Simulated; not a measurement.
**Phonon frequencies of one carbide, zinc-blende 3C-SiC, at the X and L points**

Method: B3LYP (VWN-RPA form) (plane waves, PAW). References are measured values at room or unstated temperature, uncorrected unless marked, so that the deviations hold thermal and zero-point effects besides the level's error.

Values in cm⁻¹.

```json
[
 {"solid": "3C-SiC (L TO)", "reference": "766", "B3LYP (VWN-RPA form)": "760", "deviation (%)": "-0.8"},
 {"solid": "3C-SiC (L TA)", "reference": "266", "B3LYP (VWN-RPA form)": "280", "deviation (%)": "+5.3"},
 {"solid": "3C-SiC (X TO)", "reference": "761", "B3LYP (VWN-RPA form)": "752", "deviation (%)": "-1.2"},
 {"solid": "3C-SiC (X LO)", "reference": "829", "B3LYP (VWN-RPA form)": "832", "deviation (%)": "+0.4"},
 {"solid": "3C-SiC (L LA)", "reference": "610", "B3LYP (VWN-RPA form)": "618", "deviation (%)": "+1.3"},
 {"solid": "3C-SiC (X TA)", "reference": "373", "B3LYP (VWN-RPA form)": "387", "deviation (%)": "+3.8"},
 {"solid": "3C-SiC (X LA)", "reference": "640", "B3LYP (VWN-RPA form)": "643", "deviation (%)": "+0.5"},
 {"solid": "3C-SiC (L LO)", "reference": "838", "B3LYP (VWN-RPA form)": "844", "deviation (%)": "+0.7"}
]
```

Over these 8 values, all modes of the same solid, the mean deviation is +1.2 %, the mean absolute deviation 1.7 % (median 1.0 %), and the worst case 3C-SiC (L TA) at +5.3 %; the value is too high in 6 of 8 cases.

Differences are worked out from the printed values.

Each level is taken at its own relaxed cell. The program's density-functional and Hartree–Fock values are scalar-relativistic unless marked +SOC, with PAW data made under PBE.

Not in this set, of the carbides with a reference value in our tables and a result at some level: 7 for no value at B3LYP (VWN-RPA form) (not run, a failed fit, an unstable or unbound cell, or a value held back for tests). These can be a level's best or worst cases. Solids without a released value at any level aren't counted. Layered and molecular crystals are counted apart.

References as tabulated in Wang et al. (1996), arXiv:mtrl-th/9510002.
